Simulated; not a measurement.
# AlO (doublet): r2SCAN, PBE0 over a scan of the distance Al1–O2, 6-31G

How well do these functionals follow the top wave-function level for AlO (doublet) over a scan of the distance Al1–O2?

Method: 6-31G, all electrons in the functionals; program: unnamed code, Gaussian basis.

Plan: r2SCAN, PBE0, at 1.277 Å; 1.478 Å; 1.620 Å; 1.747 Å; 1.934 Å; 2.239 Å; 2.565 Å; 3.044 Å; 3.497 Å; 4.435 Å; 5.519 Å.

33 further runs of the same task are left out: 13 for a known fault of the program, 15 that didn't finish, 5 set aside as unsound or not needed.

### Step 1. The system

The geometry derives from a PBE0/def2-TZVP stationary point (not a proven minimum). One bond is set to the value named and the two fragments are kept rigid.

2 atoms, charge 0, spin multiplicity 2.

Atoms are counted from 1 here; the program's logs count them from 0.

Bond lengths: Al1–O2 1.620 Å.

No dispersion term is added.

The geometry shown and the zero of energy belong to the point 1.620 Å. The yardstick, FCI, and other wave-function levels (R restricted, U unrestricted, valence and pair active spaces) come from earlier runs.

### Step 2. r2SCAN, 1.277 Å

in.yaml

```yaml
crystal:
  periodic: [false, false, false]
  atoms:
    - {symbol: Al, position_ang: [0.000000, 0.000000, 0.000000]}
    - {symbol: O, position_ang: [0.000000, 0.000000, 1.277000]}
basis:
  gaussian: {orbitals: 6-31G}
magnetization: {spin_polarized: true, initial_magnetization: 1}
hamiltonian: {xc: {name: r2SCAN}}
output: {forces: true}
```

Run with:

```console
> dft run in.yaml --threads 1 --pin off --events-out ev --progress --plain --max-ram 2393MiB
```

The program printed:

```text
Functional definition: r2SCAN
  name "r2SCAN"
  cite "Furness, Kaplan, Ning, Perdew & Sun, J. Phys. Chem. Lett. 11, 8208 (2020) doi:10.1021/acs.jpclett.0c02405"
  cite "Furness, Kaplan, Ning, Perdew & Sun, J. Phys. Chem. Lett. 11, 9248 (2020) doi:10.1021/acs.jpclett.0c03077"
  parent r2scan
  parameter k0 = 0.174
  parameter k1 = 0.065
  parameter a1 = 4.9479
  exchange = r2scan_x(k0 = k0, k1 = k1, a1 = a1)
  correlation = r2scan_c
218 factors; integrals over basis functions are off by at most 1.1e-4 eV
mean field evaluation 1: about -8619.6589 eV, gradient 5.7e1 eV
mean field evaluation 2: about -8434.9778 eV, gradient 1.3e2 eV
mean field evaluation 4: about -8633.8234 eV, gradient 2.6e0 eV
mean field evaluation 8: about -8633.9025 eV, gradient 5.7e-1 eV
mean field evaluation 16: about -8633.9042 eV, gradient 3.0e-4 eV
mean field -8633.90424191 eV, -317.2901286196 hartree, gradient 4.9e-6 eV, S^2 0.754538; 0 other end points of the search recorded, 0 dependent functions left out
the calculation of the forces begins
reference -8633.90425702 eV, -317.2901291751 hartree; 11, 10 occupied and 11, 12 virtual orbitals, 218 factors
Total energy: -8633.90425702 eV, -317.2901291751 hartree
Atom 0 at     0.000000     0.000000     0.000000 Å, force     0.000000     0.000000   -39.865659 eV/Å
Atom 1 at     0.000000     0.000000     1.277000 Å, force    -0.000000    -0.000000    39.865659 eV/Å
Dipole moment:    -0.000000     0.000000    -0.709271 e Å
```

Wall time 1.7 s (1 thread of Arm Neoverse V1, shared host).

From the report: ⟨S²⟩ of the determinant 0.755 (pure doublet: 0.75).

### Step 3. r2SCAN, 1.478 Å

in.yaml: that of step 2 with these lines changed.

```diff
@@ -4,3 +4,3 @@
     - {symbol: Al, position_ang: [0.000000, 0.000000, 0.000000]}
-    - {symbol: O, position_ang: [0.000000, 0.000000, 1.277000]}
+    - {symbol: O, position_ang: [0.000000, 0.000000, 1.478000]}
 basis:
```

Launched as before.

The program printed (excerpt; [...] marks lines left out):

```text
Functional definition: r2SCAN
  name "r2SCAN"
  cite "Furness, Kaplan, Ning, Perdew & Sun, J. Phys. Chem. Lett. 11, 8208 (2020) doi:10.1021/acs.jpclett.0c02405"
  cite "Furness, Kaplan, Ning, Perdew & Sun, J. Phys. Chem. Lett. 11, 9248 (2020) doi:10.1021/acs.jpclett.0c03077"
  parent r2scan
[...]
218 factors; integrals over basis functions are off by at most 1.1e-4 eV
[...]
mean field -8638.59275237 eV, -317.4624282011 hartree, gradient 2.7e-6 eV, S^2 0.755783; 0 other end points of the search recorded, 0 dependent functions left out
[...]
reference -8638.59276719 eV, -317.4624287457 hartree; 11, 10 occupied and 11, 12 virtual orbitals, 218 factors
Total energy: -8638.59276719 eV, -317.4624287457 hartree
Atom 0 at     0.000000     0.000000     0.000000 Å, force    -0.000000     0.000000   -11.222017 eV/Å
Atom 1 at     0.000000     0.000000     1.478000 Å, force     0.000000    -0.000000    11.222017 eV/Å
Dipole moment:    -0.000000     0.000000    -0.789826 e Å
```

Run time: 1.6 s. Hardware: 1 thread of Arm Neoverse V1, shared host.

From the report: ⟨S²⟩ of the determinant 0.756 (pure doublet: 0.75).

### Step 4. r2SCAN, 1.620 Å

in.yaml: that of step 3 with these lines changed.

```diff
@@ -4,3 +4,3 @@
     - {symbol: Al, position_ang: [0.000000, 0.000000, 0.000000]}
-    - {symbol: O, position_ang: [0.000000, 0.000000, 1.478000]}
+    - {symbol: O, position_ang: [0.000000, 0.000000, 1.620001]}
 basis:
```

The command is unchanged.

The program printed (excerpt; [...] marks lines left out):

```text
Functional definition: r2SCAN
  name "r2SCAN"
  cite "Furness, Kaplan, Ning, Perdew & Sun, J. Phys. Chem. Lett. 11, 8208 (2020) doi:10.1021/acs.jpclett.0c02405"
  cite "Furness, Kaplan, Ning, Perdew & Sun, J. Phys. Chem. Lett. 11, 9248 (2020) doi:10.1021/acs.jpclett.0c03077"
  parent r2scan
[...]
214 factors; integrals over basis functions are off by at most 1.3e-4 eV
[...]
mean field -8639.48921253 eV, -317.4953725045 hartree, gradient 1.8e-5 eV, S^2 0.757297; 4 other end points of the search recorded, 0 dependent functions left out
[...]
reference -8639.48922686 eV, -317.4953730311 hartree; 11, 10 occupied and 11, 12 virtual orbitals, 214 factors
Total energy: -8639.48922686 eV, -317.4953730311 hartree
Atom 0 at     0.000000     0.000000     0.000000 Å, force    -0.000000     0.000000    -2.411172 eV/Å
Atom 1 at     0.000000     0.000000     1.620001 Å, force     0.000000    -0.000000     2.411172 eV/Å
Dipole moment:    -0.000000    -0.000000    -0.806674 e Å
```

It took 2.8 s on 1 thread of Arm Neoverse V1, shared host.

From the report: ⟨S²⟩ of the determinant 0.757 (pure doublet: 0.75).

### Step 5. r2SCAN, 1.747 Å

in.yaml: that of step 4 with these lines changed.

```diff
@@ -4,3 +4,3 @@
     - {symbol: Al, position_ang: [0.000000, 0.000000, 0.000000]}
-    - {symbol: O, position_ang: [0.000000, 0.000000, 1.620001]}
+    - {symbol: O, position_ang: [0.000000, 0.000000, 1.747000]}
 basis:
```

Launched as before.

The program printed (excerpt; [...] marks lines left out):

```text
Functional definition: r2SCAN
  name "r2SCAN"
  cite "Furness, Kaplan, Ning, Perdew & Sun, J. Phys. Chem. Lett. 11, 8208 (2020) doi:10.1021/acs.jpclett.0c02405"
  cite "Furness, Kaplan, Ning, Perdew & Sun, J. Phys. Chem. Lett. 11, 9248 (2020) doi:10.1021/acs.jpclett.0c03077"
  parent r2scan
[...]
213 factors; integrals over basis functions are off by at most 1.5e-4 eV
[...]
mean field -8639.51799783 eV, -317.4964303445 hartree, gradient 1.5e-5 eV, S^2 0.761054; 4 other end points of the search recorded, 0 dependent functions left out
[...]
reference -8639.51801166 eV, -317.4964308527 hartree; 11, 10 occupied and 11, 12 virtual orbitals, 213 factors
Total energy: -8639.51801166 eV, -317.4964308527 hartree
Atom 0 at     0.000000     0.000000     0.000000 Å, force     0.000000    -0.000000     1.494338 eV/Å
Atom 1 at     0.000000     0.000000     1.747000 Å, force    -0.000000     0.000000    -1.494338 eV/Å
Dipole moment:     0.000000    -0.000000    -0.803406 e Å
```

It took 2.7 s on 1 thread of Arm Neoverse V1, shared host.

From the report: ⟨S²⟩ of the determinant 0.761 (pure doublet: 0.75).

From 1.620 Å: -0.029 eV.

### Step 6. r2SCAN, 1.934 Å

in.yaml

```yaml
crystal:
  periodic: [false, false, false]
  atoms:
    - {symbol: Al, position_ang: [0.000000, 0.000000, 0.000000]}
    - {symbol: O, position_ang: [0.000000, 0.000000, 1.934000]}
basis:
  gaussian: {orbitals: 6-31G}
magnetization: {spin_polarized: true, initial_magnetization: 1}
hamiltonian: {xc: {name: r2SCAN}}
```

Launched as before.

The program printed (excerpt; [...] marks lines left out):

```text
Functional definition: r2SCAN
  name "r2SCAN"
  cite "Furness, Kaplan, Ning, Perdew & Sun, J. Phys. Chem. Lett. 11, 8208 (2020) doi:10.1021/acs.jpclett.0c02405"
  cite "Furness, Kaplan, Ning, Perdew & Sun, J. Phys. Chem. Lett. 11, 9248 (2020) doi:10.1021/acs.jpclett.0c03077"
  parent r2scan
[...]
213 factors; integrals over basis functions are off by at most 1.8e-4 eV
[...]
mean field -8639.01867192 eV, -317.4780804560 hartree, gradient 2.2e-6 eV, S^2 0.803634; 10 other end points of the search recorded, 0 dependent functions left out
reference -8639.01868476 eV, -317.4780809277 hartree; 11, 10 occupied and 11, 12 virtual orbitals, 213 factors
Total energy: -8639.01868476 eV, -317.4780809277 hartree
```

It took 7 s on 1 thread of Arm Neoverse V1, shared host.

From the report: ⟨S²⟩ of the determinant 0.804 (pure doublet: 0.75).

From 1.620 Å: +0.471 eV.

### Step 7. r2SCAN, 2.239 Å

in.yaml: that of step 6 with these lines changed.

```diff
@@ -4,3 +4,3 @@
     - {symbol: Al, position_ang: [0.000000, 0.000000, 0.000000]}
-    - {symbol: O, position_ang: [0.000000, 0.000000, 1.934000]}
+    - {symbol: O, position_ang: [0.000000, 0.000000, 2.239000]}
 basis:
```

The command is unchanged.

The program printed (excerpt; [...] marks lines left out):

```text
Functional definition: r2SCAN
  name "r2SCAN"
  cite "Furness, Kaplan, Ning, Perdew & Sun, J. Phys. Chem. Lett. 11, 8208 (2020) doi:10.1021/acs.jpclett.0c02405"
  cite "Furness, Kaplan, Ning, Perdew & Sun, J. Phys. Chem. Lett. 11, 9248 (2020) doi:10.1021/acs.jpclett.0c03077"
  parent r2scan
[...]
213 factors; integrals over basis functions are off by at most 2.0e-4 eV
[...]
mean field -8638.37235397 eV, -317.4543287092 hartree, gradient 1.1e-5 eV, S^2 0.768258; 8 other end points of the search recorded, 0 dependent functions left out
reference -8638.37236611 eV, -317.4543291556 hartree; 11, 10 occupied and 11, 12 virtual orbitals, 213 factors
Total energy: -8638.37236611 eV, -317.4543291556 hartree
```

Run time: 6 s. Hardware: 1 thread of Arm Neoverse V1, shared host.

From the report: ⟨S²⟩ of the determinant 0.768 (pure doublet: 0.75).

From 1.620 Å: +1.117 eV.

### Step 8. r2SCAN, 2.565 Å

in.yaml: that of step 7 with these lines changed.

```diff
@@ -4,3 +4,3 @@
     - {symbol: Al, position_ang: [0.000000, 0.000000, 0.000000]}
-    - {symbol: O, position_ang: [0.000000, 0.000000, 2.239000]}
+    - {symbol: O, position_ang: [0.000000, 0.000000, 2.565000]}
 basis:
```

Launched as before.

The program printed (excerpt; [...] marks lines left out):

```text
Functional definition: r2SCAN
  name "r2SCAN"
  cite "Furness, Kaplan, Ning, Perdew & Sun, J. Phys. Chem. Lett. 11, 8208 (2020) doi:10.1021/acs.jpclett.0c02405"
  cite "Furness, Kaplan, Ning, Perdew & Sun, J. Phys. Chem. Lett. 11, 9248 (2020) doi:10.1021/acs.jpclett.0c03077"
  parent r2scan
[...]
213 factors; integrals over basis functions are off by at most 2.2e-4 eV
[...]
mean field -8637.50546686 eV, -317.4224711955 hartree, gradient 1.9e-5 eV, S^2 0.814578; 8 other end points of the search recorded, 0 dependent functions left out
reference -8637.50547978 eV, -317.4224716703 hartree; 11, 10 occupied and 11, 12 virtual orbitals, 213 factors
Total energy: -8637.50547978 eV, -317.4224716703 hartree
```

Run time: 4.8 s. Hardware: 1 thread of Arm Neoverse V1, shared host.

From the report: ⟨S²⟩ of the determinant 0.815 (pure doublet: 0.75).

From 1.620 Å: +1.984 eV.

### Step 9. r2SCAN, 3.044 Å

in.yaml

```yaml
crystal:
  periodic: [false, false, false]
  atoms:
    - {symbol: Al, position_ang: [0.000000, 0.000000, 0.000000]}
    - {symbol: O, position_ang: [0.000000, 0.000000, 3.044000]}
basis:
  gaussian: {orbitals: 6-31G}
magnetization: {spin_polarized: true, initial_magnetization: 1}
hamiltonian: {xc: {name: r2SCAN}}
output: {forces: true}
```

Same command.

The program printed (excerpt; [...] marks lines left out):

```text
Functional definition: r2SCAN
  name "r2SCAN"
  cite "Furness, Kaplan, Ning, Perdew & Sun, J. Phys. Chem. Lett. 11, 8208 (2020) doi:10.1021/acs.jpclett.0c02405"
  cite "Furness, Kaplan, Ning, Perdew & Sun, J. Phys. Chem. Lett. 11, 9248 (2020) doi:10.1021/acs.jpclett.0c03077"
  parent r2scan
[...]
213 factors; integrals over basis functions are off by at most 3.6e-4 eV
[...]
mean field -8636.48552857 eV, -317.3849891549 hartree, gradient 1.7e-5 eV, S^2 1.017321; 17 other end points of the search recorded, 0 dependent functions left out
[...]
reference -8636.48554196 eV, -317.3849896470 hartree; 11, 10 occupied and 11, 12 virtual orbitals, 213 factors
Total energy: -8636.48554196 eV, -317.3849896470 hartree
Atom 0 at     0.000000     0.000000     0.000000 Å, force    -0.000000    -0.000000     1.688548 eV/Å
Atom 1 at     0.000000     0.000000     3.044000 Å, force     0.000000     0.000000    -1.688548 eV/Å
Dipole moment:     0.000000    -0.000000    -0.980096 e Å
```

Wall time 13 s (1 thread of Arm Neoverse V1, shared host).

From the report: ⟨S²⟩ of the determinant 1.017 (pure doublet: 0.75).

From 1.620 Å: +3.004 eV.

### Step 10. r2SCAN, 3.497 Å

in.yaml

```yaml
crystal:
  periodic: [false, false, false]
  atoms:
    - {symbol: Al, position_ang: [0.000000, 0.000000, 0.000000]}
    - {symbol: O, position_ang: [0.000000, 0.000000, 3.497000]}
basis:
  gaussian: {orbitals: 6-31G}
magnetization: {spin_polarized: true, initial_magnetization: 1}
hamiltonian: {xc: {name: r2SCAN}}
```

Launched as before.

The program printed (excerpt; [...] marks lines left out):

```text
Functional definition: r2SCAN
  name "r2SCAN"
  cite "Furness, Kaplan, Ning, Perdew & Sun, J. Phys. Chem. Lett. 11, 8208 (2020) doi:10.1021/acs.jpclett.0c02405"
  cite "Furness, Kaplan, Ning, Perdew & Sun, J. Phys. Chem. Lett. 11, 9248 (2020) doi:10.1021/acs.jpclett.0c03077"
  parent r2scan
[...]
213 factors; integrals over basis functions are off by at most 3.0e-4 eV
[...]
mean field -8635.88075393 eV, -317.3627640967 hartree, gradient 1.8e-6 eV, S^2 1.218930; 23 other end points of the search recorded, 0 dependent functions left out
reference -8635.88076718 eV, -317.3627645837 hartree; 11, 10 occupied and 11, 12 virtual orbitals, 213 factors
Total energy: -8635.88076718 eV, -317.3627645837 hartree
```

Wall time 17 s (1 thread of Arm Neoverse V1, shared host).

From the report: ⟨S²⟩ of the determinant 1.219 (pure doublet: 0.75).

From 1.620 Å: +3.608 eV.

### Step 11. r2SCAN, 4.435 Å

in.yaml: that of step 10 with these lines changed.

```diff
@@ -4,3 +4,3 @@
     - {symbol: Al, position_ang: [0.000000, 0.000000, 0.000000]}
-    - {symbol: O, position_ang: [0.000000, 0.000000, 3.497000]}
+    - {symbol: O, position_ang: [0.000000, 0.000000, 4.435000]}
 basis:
```

Launched as before.

The program printed (excerpt; [...] marks lines left out):

```text
Functional definition: r2SCAN
  name "r2SCAN"
  cite "Furness, Kaplan, Ning, Perdew & Sun, J. Phys. Chem. Lett. 11, 8208 (2020) doi:10.1021/acs.jpclett.0c02405"
  cite "Furness, Kaplan, Ning, Perdew & Sun, J. Phys. Chem. Lett. 11, 9248 (2020) doi:10.1021/acs.jpclett.0c03077"
  parent r2scan
[...]
213 factors; integrals over basis functions are off by at most 4.1e-4 eV
[...]
mean field -8635.38790927 eV, -317.3446523895 hartree, gradient 3.6e-6 eV, S^2 1.480305; 24 other end points of the search recorded, 0 dependent functions left out
reference -8635.38792277 eV, -317.3446528855 hartree; 11, 10 occupied and 11, 12 virtual orbitals, 213 factors
Total energy: -8635.38792277 eV, -317.3446528855 hartree
```

Run time: 31 s. Hardware: 1 thread of Arm Neoverse V1, shared host.

From the report: ⟨S²⟩ of the determinant 1.480 (pure doublet: 0.75). The determinant is far from a pure spin state, so its energy mixes those of several spin states (harmless only where they are near-degenerate, as at dissociation).

From 1.620 Å: +4.101 eV.

### Step 12. r2SCAN, 5.519 Å

in.yaml

```yaml
crystal:
  periodic: [false, false, false]
  atoms:
    - {symbol: Al, position_ang: [0.000000, 0.000000, 0.000000]}
    - {symbol: O, position_ang: [0.000000, 0.000000, 5.519000]}
basis:
  gaussian: {orbitals: 6-31G}
magnetization: {spin_polarized: true, initial_magnetization: 1}
hamiltonian: {xc: {name: r2SCAN}}
output: {forces: true}
```

The command is unchanged.

The program printed (excerpt; [...] marks lines left out):

```text
Functional definition: r2SCAN
  name "r2SCAN"
  cite "Furness, Kaplan, Ning, Perdew & Sun, J. Phys. Chem. Lett. 11, 8208 (2020) doi:10.1021/acs.jpclett.0c02405"
  cite "Furness, Kaplan, Ning, Perdew & Sun, J. Phys. Chem. Lett. 11, 9248 (2020) doi:10.1021/acs.jpclett.0c03077"
  parent r2scan
[...]
213 factors; integrals over basis functions are off by at most 1.5e-4 eV
[...]
mean field -8635.20700135 eV, -317.3380041460 hartree, gradient 1.4e-9 eV, S^2 1.556735; 23 other end points of the search recorded, 0 dependent functions left out
[...]
reference -8635.20701527 eV, -317.3380046576 hartree; 11, 10 occupied and 11, 12 virtual orbitals, 213 factors
Total energy: -8635.20701527 eV, -317.3380046576 hartree
Atom 0 at     0.000000     0.000000     0.000000 Å, force     0.000000     0.000000     0.088708 eV/Å
Atom 1 at     0.000000     0.000000     5.519000 Å, force    -0.000000    -0.000000    -0.088708 eV/Å
Dipole moment:    -0.000000     0.000000    -1.013868 e Å
```

Wall time 63 s (1 thread of Arm Neoverse V1, shared host).

From the report: ⟨S²⟩ of the determinant 1.557 (pure doublet: 0.75). The determinant is far from a pure spin state, so its energy mixes those of several spin states (harmless only where they are near-degenerate, as at dissociation).

From 1.620 Å: +4.282 eV.

### Step 13. PBE0, 1.277 Å

in.yaml

```yaml
crystal:
  periodic: [false, false, false]
  atoms:
    - {symbol: Al, position_ang: [0.000000, 0.000000, 0.000000]}
    - {symbol: O, position_ang: [0.000000, 0.000000, 1.277000]}
basis:
  gaussian: {orbitals: 6-31G}
magnetization: {spin_polarized: true, initial_magnetization: 1}
hamiltonian: {xc: {name: PBE0}}
output: {forces: true, orbitals: {seedname: orbitals}}
```

The command is unchanged.

The program printed (excerpt; [...] marks lines left out):

```text
Functional definition: PBE0
  name "PBE0"
  cite "Adamo & Barone, J. Chem. Phys. 110, 6158 (1999) doi:10.1063/1.478522"
  cite "Perdew, Burke & Ernzerhof, Phys. Rev. Lett. 77, 3865 (1996) doi:10.1103/PhysRevLett.77.3865"
  parent pbe
[...]
218 factors; integrals over basis functions are off by at most 1.1e-4 eV
[...]
mean field -8630.22074758 eV, -317.1547626999 hartree, gradient 5.1e-5 eV, S^2 0.754201; 0 other end points of the search recorded, 0 dependent functions left out
[...]
reference -8630.22077272 eV, -317.1547636239 hartree; 11, 10 occupied and 11, 12 virtual orbitals, 218 factors
Total energy: -8630.22077272 eV, -317.1547636239 hartree
Atom 0 at     0.000000     0.000000     0.000000 Å, force    -0.000000     0.000000   -39.404985 eV/Å
Atom 1 at     0.000000     0.000000     1.277000 Å, force     0.000000    -0.000000    39.404985 eV/Å
Dipole moment:    -0.000000     0.000000    -0.731470 e Å
```

Run time: 0.75 s. Hardware: 1 thread of Arm Neoverse V1, shared host.

From the report: ⟨S²⟩ of the determinant 0.754 (pure doublet: 0.75).

### Step 14. PBE0, 1.478 Å

in.yaml: that of step 13 with these lines changed.

```diff
@@ -4,3 +4,3 @@
     - {symbol: Al, position_ang: [0.000000, 0.000000, 0.000000]}
-    - {symbol: O, position_ang: [0.000000, 0.000000, 1.277000]}
+    - {symbol: O, position_ang: [0.000000, 0.000000, 1.478000]}
 basis:
```

Same command.

The program printed (excerpt; [...] marks lines left out):

```text
Functional definition: PBE0
  name "PBE0"
  cite "Adamo & Barone, J. Chem. Phys. 110, 6158 (1999) doi:10.1063/1.478522"
  cite "Perdew, Burke & Ernzerhof, Phys. Rev. Lett. 77, 3865 (1996) doi:10.1103/PhysRevLett.77.3865"
  parent pbe
[...]
218 factors; integrals over basis functions are off by at most 1.1e-4 eV
[...]
mean field -8634.85190051 eV, -317.3249544307 hartree, gradient 5.9e-5 eV, S^2 0.755866; 1 other end points of the search recorded, 0 dependent functions left out
[...]
reference -8634.85192488 eV, -317.3249553265 hartree; 11, 10 occupied and 11, 12 virtual orbitals, 218 factors
Total energy: -8634.85192488 eV, -317.3249553265 hartree
Atom 0 at     0.000000     0.000000     0.000000 Å, force     0.000000     0.000000   -11.091196 eV/Å
Atom 1 at     0.000000     0.000000     1.478000 Å, force    -0.000000    -0.000000    11.091196 eV/Å
Dipole moment:    -0.000000     0.000000    -0.803860 e Å
```

It took 0.81 s on 1 thread of Arm Neoverse V1, shared host.

From the report: ⟨S²⟩ of the determinant 0.756 (pure doublet: 0.75).

The fields below are evaluated on a grid from the run's orbitals.

Frontier orbitals at PBE0/6-31G (alpha spin), with the share of their density that lies nearest to each atom:

```csv
orbital,energy (eV),lies on
HOMO,-7.70,Al1 75 %; O2 25 %
LUMO,-0.95,Al1 76 %; O2 24 %
```

ELF in a plane through or near 2 of the atoms.

Ten even steps from '0' (0.00) to '9' (0.97):
```
0000000000000000000000000000
0000001222110000000000000000
0000235665431000000000000000
0003678887653211111000000000
0014788988764222222110000000
0237999998665444554321000000
0368999984223556776542100000
1579999630000368888763110000
2689999314773158778874210000
2789998117787056127875210000
2789998117677056326875210000
2689999314773158778874210000
1579999641111368888763100000
0368999974223556776542100000
0237999998665444554321000000
0014789988764222222110000000
0003678887653211111000000000
0000235665431000000000000000
0000001222110000000000000000
0000000000000000000000000000
```
The map spans 6.7 Å across and 5.2 Å up, centred on the molecule. Atoms in the plane (x, y in Å): Al1 (-0.7, 0.0), O2 (0.7, 0.0).

On the surface of density 0.002 e/bohr³ the electrostatic potential runs from -2.38 V near O2 to 1.86 V near Al1.

The spin density lies nearest to Al1 69 %; O2 31 %.

(Part 1 of 2 ends here.)
